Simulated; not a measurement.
Ladder of methods for the band gap of chalcopyrite CdSiAs₂ (structure not from a measured cell)

Reference value: 1.55 eV (measured, temperature not stated, no zero-point or thermal correction, direct, our sources range from 1.55 to 1.60; as tabulated in Rashkeev et al. (1999), arXiv:cond-mat/9809378).

| level (code) | value (eV) |
|---|---|
| PBE+SOC | 0.63 (direct) |
| PBEsol+SOC | [?] |
| r²SCAN+SOC | 1.11 |
| HSE06+SOC | 1.44 |

**Question.** Fill in the missing entries.

**Answer.** 
- PBEsol+SOC, value (eV): 0.56 (direct)

Differences against the reference: PBE+SOC -0.92 eV, PBEsol+SOC -0.99 eV, r²SCAN+SOC -0.44 eV, HSE06+SOC -0.11 eV.

Of the ranked levels HSE06+SOC (-0.11 eV) comes nearest. Farthest off among them: PBEsol+SOC (-0.99 eV).

Density-functional gaps are differences of (generalised) Kohn–Sham levels of a static lattice; semilocal ones lie below quasiparticle gaps as a rule. Measured gaps hold zero-point and thermal shifts unless a correction is named.  Values are at the PBEsol cell. Cutoffs and k meshes differ between the levels. The program's density-functional and Hartree–Fock values are scalar-relativistic unless marked +SOC, with PAW data made under PBE.

Differences are worked out from the printed values.
